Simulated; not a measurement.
According to PBEsol (plane waves, PAW), Ge in the diamond structure (Fd-3m) relaxes to a = 5.675 Å. Ge has 4 nearest neighbours from 2.46 Å (tetrahedral).

Electronic character: no gap, with almost no states at the Fermi level (zero-gap or semimetallic). The screened hybrid HSE06 puts the gap at 0.77 eV (a hybrid on a coarse mesh can open a false gap in a semimetal). Gap from PBEsol with spin–orbit coupling: none (metallic).

The bulk modulus is 671 kbar. The relaxed-ion elastic constants in GPa are C11 = 114, C12 = 43.8, C44 = 58.0. The elastic constants imply a Debye temperature near 348 K. The highest mode at Γ lies at 282 cm⁻¹.

Measured, for comparison: gap (eV) 0.79 [static lattice; as given in Anna Miglio, Véronique Brousseau-Couture, Emile Godbout et al., npj Computational Materials (2020), arXiv:2011.12765] against 0.00 (0.00 with spin–orbit coupling); a (Å) 5.644 [static lattice; 0 K; as given in Daniel Mejia-Rodriguez, S. B. Trickey, Physical review. B. (2018), arXiv:1807.09216] against 5.675; B₀ (GPa) 77.3 [static lattice; 0 K; as given in arXiv:2110.11888] against 67.1. The calculation is for a static lattice.

Symmetry was held in the PBEsol relaxation; of distortions, only those at the zone centre were tested. As this level gives no gap, shear constants depend on the k-mesh and smearing (Fermi–Dirac, 0.1 eV here). As this level gives no gap, phonon frequencies hold no LO–TO term and depend on the k-mesh and smearing (Fermi–Dirac, 0.1 eV here). Spin–orbit coupling is left out wherever it is not named.

Potentials: the earlier of the program's two PAW sets. The files were generated under PBE; for other functionals the program regenerates the frozen cores, and for LDA and PBEsol the local potential too.
